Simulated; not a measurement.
**BH3+ (doublet): one geometry, many settings at scale of all distances = 0.880**

Aim: run BH3+ (doublet) at one geometry under a spread of methods and options, and see what each costs and gives.

The runs use an electronic-structure code, Gaussian basis; the settings change from run to run.

16 further runs of the same task are left out: 12 that didn't finish, 4 set aside as unsound or not needed.

### 1 The system

The geometry derives from a PBE0/def2-TZVP stationary point (not a proven minimum). All distances are scaled together.

4 atoms, charge 1, spin multiplicity 2.

Atoms are counted from 1 here; the program's logs count them from 0.

Bond lengths: B1–H2 1.123 Å, B1–H3 1.033 Å, B1–H4 1.123 Å. Angles: H2–B1–H3 145.8°, H2–B1–H4 68.5°, H3–B1–H4 145.8°.

### 2 MP2 on ROHF/aug-cc-pVDZ

in.yaml reads:

```yaml
crystal:
  periodic: [false, false, false]
  atoms:
    - {symbol: B, position_ang: [0.000000, 0.000000, 0.059963]}
    - {symbol: H, position_ang: [0.000000, 0.631650, -0.868213]}
    - {symbol: H, position_ang: [0.000000, 0.000000, 1.093271]}
    - {symbol: H, position_ang: [0.000000, -0.631650, -0.868213]}
basis:
  gaussian: {orbitals: aug-cc-pVDZ}
total_charge: 1
magnetization: {spin_polarized: false, initial_magnetization: 1}
correlation: {method: mp2, electrons: valence}
```

Started as:

```bash
$ dft run in.yaml --threads 1 --pin off --events-out ev --progress --plain --max-ram 2393MiB
```

Log:

```text
Functional definition: HF
  name "HF"
  cite "Fock, Z. Phys. 61, 126 (1930) doi:10.1007/BF01340294"
  parent pbe
  exchange = exact_x
  correlation = 0
480 factors; integrals over basis functions are off by at most 6.3e-4 eV
mean field evaluation 1: about -705.5483 eV, gradient 1.0e1 eV
mean field evaluation 2: about -705.5476 eV, gradient 1.0e1 eV
mean field evaluation 4: about -705.9776 eV, gradient 2.9e-1 eV
mean field evaluation 8: about -705.9781 eV, gradient 3.6e-4 eV
mean field -705.97810435 eV, -25.9442168057 hartree, gradient 2.1e-6 eV, S^2 0.750000; 0 other end points of the search recorded, 0 dependent functions left out
mean field evaluation 16: about -706.0880 eV, gradient 1.1e-1 eV
1 core orbitals not correlated: weight in the atoms' cores, before any rotation towards them, 1.000 or more for the frozen orbitals, at most 0.000 for the correlated occupied ones
reference -705.97810435 eV, -25.9442168057 hartree; 3, 2 occupied and 46, 47 virtual orbitals, 480 factors
second order -1.91138726 eV of doubles, -0.07148485 eV of singles
Total energy: -707.96097646 eV, -26.0170860117 hartree
```

Run time: 0.24 s. Hardware: 1 thread of Arm Neoverse V1, shared host.

### 3 CASSCF(1,7)/cc-pVDZ

in.yaml: that of step 2 with these lines changed.

```diff
@@ -8,5 +8,6 @@
 basis:
-  gaussian: {orbitals: aug-cc-pVDZ}
+  gaussian: {orbitals: cc-pVDZ}
 total_charge: 1
 magnetization: {spin_polarized: false, initial_magnetization: 1}
-correlation: {method: mp2, electrons: valence}
+correlation: {active_space: {window: {electrons: 1, orbitals: 7}}}
+output: {forces: true}
```

Same command.

Log, shortened:

```text
Functional definition: HF
  name "HF"
  cite "Fock, Z. Phys. 61, 126 (1930) doi:10.1007/BF01340294"
  parent pbe
[...]
261 factors; integrals over basis functions are off by at most 1.1e-3 eV
[...]
mean field -705.92799282 eV, -25.9423752411 hartree, gradient 8.4e-6 eV, S^2 0.750000; 0 other end points of the search recorded, 0 dependent functions left out
reference -705.92799282 eV, -25.9423752411 hartree; 4, 3 occupied and 25, 26 virtual orbitals, 261 factors
state -705.92799282 eV, -25.9423752411 hartree
[...]
Total energy: -705.92799282 eV, -25.9423752411 hartree
Atom 0 at     0.000000     0.000000     0.059963 Å, force    -0.000000    -0.000000     0.997787 eV/Å
Atom 1 at     0.000000     0.631650    -0.868213 Å, force    -0.000000     2.238717    -3.396805 eV/Å
Atom 2 at     0.000000     0.000000     1.093271 Å, force     0.000000     0.000000     5.795823 eV/Å
Atom 3 at     0.000000    -0.631650    -0.868213 Å, force    -0.000000    -2.238717    -3.396805 eV/Å
Dipole moment:    -0.000000    -0.000000    -0.240575 e Å
```

Wall time 0.21 s (1 thread of Arm Neoverse V1, shared host).

From the report: 7 determinants; active occupations 1.00, 0.00, 0.00, 0.00, 0.00, 0.00, 0.00. With so small a space the active step adds no correlation: the energy is the mean field's.

### 4 CISD/6-31G*

in.yaml: that of step 3 with these lines changed.

```diff
@@ -8,6 +8,6 @@
 basis:
-  gaussian: {orbitals: cc-pVDZ}
+  gaussian: {orbitals: "6-31G*"}
 total_charge: 1
 magnetization: {spin_polarized: false, initial_magnetization: 1}
-correlation: {active_space: {window: {electrons: 1, orbitals: 7}}}
+correlation: {active_space: {ras: {orbitals: [2, 1, 17], electrons: 5, max_holes: 2, max_particles: 2}, fixed_orbitals: true}}
 output: {forces: true}
```

Same command.

Log, shortened:

```text
Functional definition: HF
  name "HF"
  cite "Fock, Z. Phys. 61, 126 (1930) doi:10.1007/BF01340294"
  parent pbe
[...]
235 factors; integrals over basis functions are off by at most 4.9e-4 eV
[...]
mean field -705.88432261 eV, -25.9407703903 hartree, gradient 2.0e-6 eV, S^2 0.750000; 0 other end points of the search recorded, 0 dependent functions left out
reference -705.88432261 eV, -25.9407703903 hartree; 4, 3 occupied and 17, 18 virtual orbitals, 235 factors
state -707.92193155 eV, -26.0156511376 hartree
[...]
Total energy: -707.92193155 eV, -26.0156511376 hartree
Atom 0 at     0.000000     0.000000     0.059963 Å, force     0.000000     0.000000     0.281207 eV/Å
Atom 1 at     0.000000     0.631650    -0.868213 Å, force    -0.000000     2.276680    -2.956520 eV/Å
Atom 2 at     0.000000     0.000000     1.093271 Å, force     0.000000    -0.000000     5.631834 eV/Å
Atom 3 at     0.000000    -0.631650    -0.868213 Å, force    -0.000000    -2.276680    -2.956520 eV/Å
Dipole moment:     0.000000    -0.000000    -0.241271 e Å
```

It took 0.42 s on 1 thread of Arm Neoverse V1, shared host.

From the report: 1,118 determinants.

### 5 CCSDT/6-31G

in.yaml: that of step 4 with these lines changed.

```diff
@@ -8,6 +8,7 @@
 basis:
-  gaussian: {orbitals: "6-31G*"}
+  gaussian: {orbitals: 6-31G}
 total_charge: 1
 magnetization: {spin_polarized: false, initial_magnetization: 1}
-correlation: {active_space: {ras: {orbitals: [2, 1, 17], electrons: 5, max_holes: 2, max_particles: 2}, fixed_orbitals: true}}
+hamiltonian: {xc: {name: r2SCAN}}
+correlation: {method: ccsdt, electrons: valence}
 output: {forces: true}
```

Launched as before.

Log, shortened:

```text
Functional definition: r2SCAN
  name "r2SCAN"
  cite "Furness, Kaplan, Ning, Perdew & Sun, J. Phys. Chem. Lett. 11, 8208 (2020) doi:10.1021/acs.jpclett.0c02405"
  cite "Furness, Kaplan, Ning, Perdew & Sun, J. Phys. Chem. Lett. 11, 9248 (2020) doi:10.1021/acs.jpclett.0c03077"
  parent r2scan
[...]
328 factors; integrals over basis functions are off by at most 1.2e-7 eV
[...]
mean field -710.01968267 eV, -26.0927420694 hartree, gradient 1.1e-6 eV, S^2 0.750000; 0 other end points of the search recorded, 0 dependent functions left out
[...]
1 core orbitals not correlated: weight in the atoms' cores, before any rotation towards them, 1.000 or more for the frozen orbitals, at most 0.000 for the correlated occupied ones
reference -705.39128024 eV, -25.9226514175 hartree; 3, 2 occupied and 11, 12 virtual orbitals, 328 factors
second order -1.08501541 eV of doubles, -0.05025033 eV of singles
cycle   1  -1.40722006 eV  change   -2.7e-1 eV  update   3.6e-2
[...]
cycle  11  -1.53793466 eV  change   -7.4e-8 eV  update   1.8e-7
[...]
Total energy: -706.92921490 eV, -25.9791694738 hartree
Atom 0 at     0.000000     0.000000     0.059963 Å, force    -0.000000     0.000000     0.399474 eV/Å
Atom 1 at     0.000000     0.631650    -0.868213 Å, force     0.000000     2.543079    -3.068056 eV/Å
Atom 2 at     0.000000     0.000000     1.093271 Å, force     0.000000     0.000000     5.736639 eV/Å
Atom 3 at     0.000000    -0.631650    -0.868213 Å, force     0.000000    -2.543079    -3.068056 eV/Å
Dipole moment:     0.000000     0.000000    -0.246663 e Å
```

Wall time 2 s (1 thread of Arm Neoverse V1, shared host).

From the report: correlation -1.5379 eV; T1 0.014; largest double amplitude 0.04. The orbitals are Kohn-Sham ones, so correlation energy and T1 don't compare with those on Hartree-Fock orbitals.

### 6 MP2 on ROHF/6-31G

in.yaml: that of step 5 with these lines changed.

```diff
@@ -8,7 +8,8 @@
 basis:
-  gaussian: {orbitals: 6-31G}
+  gaussian: {orbitals: 6-31G, fitting: {mean_field: def2-universal-jkfit}, point_charges: [{charge: -1.00, position_ang: [3.325, -0.886, -0.505]}]}
 total_charge: 1
 magnetization: {spin_polarized: false, initial_magnetization: 1}
-hamiltonian: {xc: {name: r2SCAN}}
-correlation: {method: ccsdt, electrons: valence}
+correlation: {method: mp2, electrons: outside_noble_gas}
+accuracy: high
+scf: {lower_state_search: off}
 output: {forces: true}
```

The command is unchanged.

Log, shortened:

```text
Functional definition: HF
  name "HF"
  cite "Fock, Z. Phys. 61, 126 (1930) doi:10.1007/BF01340294"
  parent pbe
[...]
129 factors; integrals over basis functions are off by at most 3.3e-2 eV
[...]
mean field -709.64124135 eV, -26.0788346077 hartree, gradient 1.8e-8 eV, S^2 0.750000; 0 other end points of the search recorded, 0 dependent functions left out
1 core orbitals not correlated: weight in the atoms' cores, before any rotation towards them, 1.000 or more for the frozen orbitals, at most 0.000 for the correlated occupied ones
reference -709.64124135 eV, -26.0788346077 hartree; 3, 2 occupied and 11, 12 virtual orbitals, 129 factors
second order -1.07199121 eV of doubles, -0.02885676 eV of singles
[...]
Total energy: -710.74208933 eV, -26.1192900245 hartree
Atom 0 at     0.000000     0.000000     0.059963 Å, force     1.213188    -0.147372     0.303965 eV/Å
Atom 1 at     0.000000     0.631650    -0.868213 Å, force     0.092177     2.295510    -2.876435 eV/Å
Atom 2 at     0.000000     0.000000     1.093271 Å, force    -0.196348     0.012501     5.492112 eV/Å
Atom 3 at     0.000000    -0.631650    -0.868213 Å, force     0.096010    -2.481009    -3.010842 eV/Å
Dipole moment:     0.058441    -0.031249    -0.262359 e Å
Checks for a lower state left out: starts, cluster_reference, orbital_swaps, neighbouring_geometries, increment
```

It took 0.09 s on 1 thread of Arm Neoverse V1, shared host.

### 7 CASCI(7,4)/def2-mTZVP

in.yaml reads:

```yaml
crystal:
  periodic: [false, false, false]
  atoms:
    - {symbol: B, position_ang: [0.000000, 0.000000, 0.059963]}
    - {symbol: H, position_ang: [0.000000, 0.631650, -0.868213]}
    - {symbol: H, position_ang: [0.000000, 0.000000, 1.093271]}
    - {symbol: H, position_ang: [0.000000, -0.631650, -0.868213]}
basis:
  gaussian: {orbitals: def2-mTZVP}
total_charge: 1
magnetization: {spin_polarized: false, initial_magnetization: 1}
correlation: {active_space: {window: {electrons: 7, orbitals: 4}, fixed_orbitals: true}}
scf: {lower_state_search: off}
```

The command is unchanged.

Log:

```text
Functional definition: HF
  name "HF"
  cite "Fock, Z. Phys. 61, 126 (1930) doi:10.1007/BF01340294"
  parent pbe
  exchange = exact_x
  correlation = 0
these checks for a lower state are left out or cut short: stability, starts, cluster_reference, orbital_swaps, neighbouring_geometries, increment
284 factors; integrals over basis functions are off by at most 9.9e-4 eV
mean field evaluation 1: about -705.5946 eV, gradient 1.0e1 eV
mean field evaluation 2: about -705.5904 eV, gradient 1.0e1 eV
mean field evaluation 4: about -706.0385 eV, gradient 3.0e-1 eV
mean field evaluation 8: about -706.0390 eV, gradient 3.5e-5 eV
mean field -706.03896947 eV, -25.9464535575 hartree, gradient 8.1e-7 eV, S^2 0.750000; 0 other end points of the search recorded, 0 dependent functions left out
reference -706.03896947 eV, -25.9464535575 hartree; 4, 3 occupied and 24, 25 virtual orbitals, 284 factors
state -706.03896947 eV, -25.9464535575 hartree
Total energy: -706.03896947 eV, -25.9464535575 hartree
Checks for a lower state left out: stability, starts, cluster_reference, orbital_swaps, neighbouring_geometries, increment
```

It took 0.12 s on 1 thread of Arm Neoverse V1, shared host.

From the report: 1 determinant; active occupations 2.00, 2.00, 2.00, 1.00. With so small a space the active step adds no correlation: the energy is the mean field's.

### 8 NEVPT4(SD)(3,5)/STO-3G

in.yaml: that of step 7 with these lines changed.

```diff
@@ -8,6 +8,6 @@
 basis:
-  gaussian: {orbitals: def2-mTZVP}
+  gaussian: {orbitals: STO-3G}
 total_charge: 1
 magnetization: {spin_polarized: false, initial_magnetization: 1}
-correlation: {active_space: {window: {electrons: 7, orbitals: 4}, fixed_orbitals: true}}
-scf: {lower_state_search: off}
+correlation: {method: fic_nevpt4_sd, electrons: all, active_space: {window: {electrons: 3, orbitals: 5}}}
+accuracy: high
```

Same command.

Log:

```text
Functional definition: HF
  name "HF"
  cite "Fock, Z. Phys. 61, 126 (1930) doi:10.1007/BF01340294"
  parent pbe
  exchange = exact_x
  correlation = 0
108 factors; integrals over basis functions are off by at most 5.6e-9 eV
mean field evaluation 1: about -696.8229 eV, gradient 8.5e0 eV
mean field evaluation 2: about -696.8236 eV, gradient 8.4e0 eV
mean field evaluation 4: about -697.0819 eV, gradient 8.9e-2 eV
mean field evaluation 8: about -697.0819 eV, gradient 6.9e-5 eV
mean field -697.08189771 eV, -25.6172872417 hartree, gradient 1.9e-8 eV, S^2 0.750000; 0 other end points of the search recorded, 0 dependent functions left out
reference -697.08189771 eV, -25.6172872417 hartree; 4, 3 occupied and 4, 5 virtual orbitals, 108 factors
state -697.62567036 eV, -25.6372705181 hartree
state -697.62567036 eV, -25.6372705181 hartree; corrected -698.14228285 eV, -25.6562556768 hartree
state -697.50223674 eV, -25.6327344163 hartree
state -697.50223674 eV, -25.6327344163 hartree; corrected -698.13955282 eV, -25.6561553503 hartree
state -697.62567036 eV, -25.6372705181 hartree; corrected -698.14228285 eV, -25.6562556768 hartree
Total energy: -698.14228285 eV, -25.6562556768 hartree
```

It took 0.45 s on 1 thread of Arm Neoverse V1, shared host.

From the report: 14 determinants; active occupations 1.98, 1.00, 0.01, 0.01, 0.00.

### 9 MRCISD+Q(3,2)/cc-pVDZ

in.yaml: that of step 8 with these lines changed.

```diff
@@ -8,6 +8,5 @@
 basis:
-  gaussian: {orbitals: STO-3G}
+  gaussian: {orbitals: cc-pVDZ}
 total_charge: 1
 magnetization: {spin_polarized: false, initial_magnetization: 1}
-correlation: {method: fic_nevpt4_sd, electrons: all, active_space: {window: {electrons: 3, orbitals: 5}}}
-accuracy: high
+correlation: {method: fic_mrcisd_q, electrons: outside_noble_gas, active_space: {window: {electrons: 3, orbitals: 2}}}
```

Launched as before.

Log, shortened:

```text
Functional definition: HF
  name "HF"
  cite "Fock, Z. Phys. 61, 126 (1930) doi:10.1007/BF01340294"
  parent pbe
[...]
261 factors; integrals over basis functions are off by at most 1.1e-3 eV
[...]
mean field -705.92799282 eV, -25.9423752411 hartree, gradient 8.4e-6 eV, S^2 0.750000; 0 other end points of the search recorded, 0 dependent functions left out
reference -705.92799282 eV, -25.9423752411 hartree; 4, 3 occupied and 25, 26 virtual orbitals, 261 factors
state -705.92799282 eV, -25.9423752411 hartree
contracted CI cycle   1: correlation 0.00000000 eV, 0.0000000000 hartree, residual 1.27e1 eV
contracted CI cycle   2: correlation -2.32632428 eV, -0.0854908405 hartree, residual 2.02e0 eV
contracted CI cycle   3: correlation -2.39100101 eV, -0.0878676666 hartree, residual 4.45e-1 eV
contracted CI cycle   4: correlation -2.39423977 eV, -0.0879866885 hartree, residual 1.08e-1 eV
contracted CI cycle   5: correlation -2.39442973 eV, -0.0879936694 hartree, residual 2.99e-2 eV
contracted CI cycle   6: correlation -2.39444401 eV, -0.0879941943 hartree, residual 7.92e-3 eV
contracted CI cycle   7: correlation -2.39444511 eV, -0.0879942346 hartree, residual 2.33e-3 eV
contracted CI cycle   8: correlation -2.39444520 eV, -0.0879942382 hartree, residual 6.57e-4 eV
state -705.92799282 eV, -25.9423752411 hartree; corrected -708.42554718 eV, -26.0341586707 hartree
WARN: 1 active orbitals are nearly empty or full. The corrections depend on them more than the energy does, and are more stable in an active space without them
Total energy: -708.42554718 eV, -26.0341586707 hartree
```

Run time: 0.3 s. Hardware: 1 thread of Arm Neoverse V1, shared host.

From the report: 1 determinant; active occupations 2.00, 1.00. The report marks this result as in doubt.

### 10 BCCD on ROHF/def2-mTZVP

in.yaml: that of step 9 with these lines changed.

```diff
@@ -8,5 +8,7 @@
 basis:
-  gaussian: {orbitals: cc-pVDZ}
+  gaussian: {orbitals: def2-mTZVP}
 total_charge: 1
 magnetization: {spin_polarized: false, initial_magnetization: 1}
-correlation: {method: fic_mrcisd_q, electrons: outside_noble_gas, active_space: {window: {electrons: 3, orbitals: 2}}}
+hamiltonian: {pseudopotentials: {relativity: none}}
+correlation: {method: bccd, electrons: all}
+scf: {omitted_lower_state_checks: [cluster_reference]}
```

Launched as before.

Log, shortened:

```text
Functional definition: HF
  name "HF"
  cite "Fock, Z. Phys. 61, 126 (1930) doi:10.1007/BF01340294"
  parent pbe
[...]
284 factors; integrals over basis functions are off by at most 9.9e-4 eV
[...]
mean field -706.03896947 eV, -25.9464535575 hartree, gradient 8.1e-7 eV, S^2 0.750000; 0 other end points of the search recorded, 0 dependent functions left out
reference -706.03896947 eV, -25.9464535575 hartree; 4, 3 occupied and 24, 25 virtual orbitals, 284 factors
second order -2.02153739 eV of doubles, -0.04794528 eV of singles
cycle   1  -2.42502203 eV  change   -3.5e-1 eV  update   3.7e-2
[...]
cycle   8  -2.54424860 eV  change   -6.9e-7 eV  update   4.9e-6
Total energy: -708.58321807 eV, -26.0399529692 hartree
Checks for a lower state left out: cluster_reference
```

Run time: 0.39 s. Hardware: 1 thread of Arm Neoverse V1, shared host.

From the report: correlation -2.5442 eV; largest double amplitude 0.04.

### 11 The runs in one table

Where basis and cores are those of an earlier FCI/aug-cc-pVDZ run (-708.5327 eV), and the state is the same kind, the miss against it is given. † marks a result that the program doubts.

| level | correlated | functions | energy (eV) | from FCI (meV) | time |
| --- | --- | --- | --- | --- | --- |
| MP2 on ROHF/aug-cc-pVDZ | valence | 50 | -707.9610 | 571.7 | 0.24 s |
| CASSCF(1,7)/cc-pVDZ |  | 29 | -705.9280 |  | 0.21 s |
| CISD/6-31G* | valence | 21 | -707.9219 |  | 0.42 s |
| CCSDT/6-31G (on r2SCAN orbitals) | valence | 15 | -706.9292 |  | 2 s |
| MP2 on ROHF/6-31G (beside a point charge) | outside noble gas | 15 | -710.7421 |  | 0.09 s |
| CASCI(7,4)/def2-mTZVP |  | 28 | -706.0390 |  | 0.12 s |
| NEVPT4(SD)(3,5)/STO-3G | all | 8 | -698.1423 |  | 0.45 s |
| MRCISD+Q(3,2)/cc-pVDZ † | outside noble gas | 29 | -708.4255 |  | 0.3 s |
| BCCD on ROHF/def2-mTZVP | all | 28 | -708.5832 |  | 0.39 s |

### 12 What came out

| quantity | value |
| --- | --- |
| runs | 9 |
| quickest | MP2 on ROHF/6-31G (beside a point charge), 0.09 s |
| slowest | CCSDT/6-31G (on r2SCAN orbitals), 2 s |

What this shows: Total energies in different bases, with other cores or another treatment of relativity can't be set against each other. CCSDT/6-31G (on r2SCAN orbitals) took 22 times as long as MP2 on ROHF/6-31G (beside a point charge); the jobs differ in more than the method.
